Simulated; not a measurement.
Rock-salt AgBr, treated with r²SCAN (plane waves, PAW).

Run with plane-wave cutoff 560 eV, 10×10×10 k mesh, Fermi–Dirac smearing 0.01 eV, no spin polarisation, scalar-relativistic PAW data made under PBE.

Energies at three volumes about the minimum:

| V (Å³/atom) | E − E_lowest (meV/atom) |
|---|---|
| 23.713 | 1.42 |
| 24.197 | 0.00 |
| 24.681 | 1.33 |

### Question
Fit a parabola by hand: where is the minimum, what lattice constant follows, and what is the bulk modulus?

### Answer
Slopes: (0.00 − 1.42)/(24.197 − 23.713) = -2.934 and (1.33 − 0.00)/(24.681 − 24.197) = 2.748 meV/Å³. Curvature E″ = 2 × (2.748 − (-2.934))/(24.681 − 23.713) = 11.740 meV/Å⁶. From the middle of the first interval, the slope vanishes at V0 = 23.9550 − (-2.934)/11.740 = 24.205 Å³/atom. B = V0 E″ = 24.205 × 11.740 meV/Å³ × 0.1602 GPa per meV/Å³ = 45.5 GPa. With 8 atoms in the cube, a = (8 × 24.205)^(1/3) = 5.785 Å. The full Birch–Murnaghan fit to all volumes gives V0 = 24.194 Å³/atom and B0 = 45.4 GPa.

Measured, for comparison: bulk modulus 43.8 GPa (195 K, no zero-point or thermal correction; as tabulated in Jochym and Parlinski (2001), arXiv:1301.6254); lattice constant a 5.772 Å (temperature not stated, no zero-point or thermal correction; as tabulated in Jana et al. (2018), arXiv:1803.03840). Computed less measured: bulk modulus +3.7 % (against room or unstated temperature, where such soft solids are markedly softer). A static lattice is as a rule a little smaller and stiffer than an uncorrected measurement, which can account for part of this in the bulk modulus.
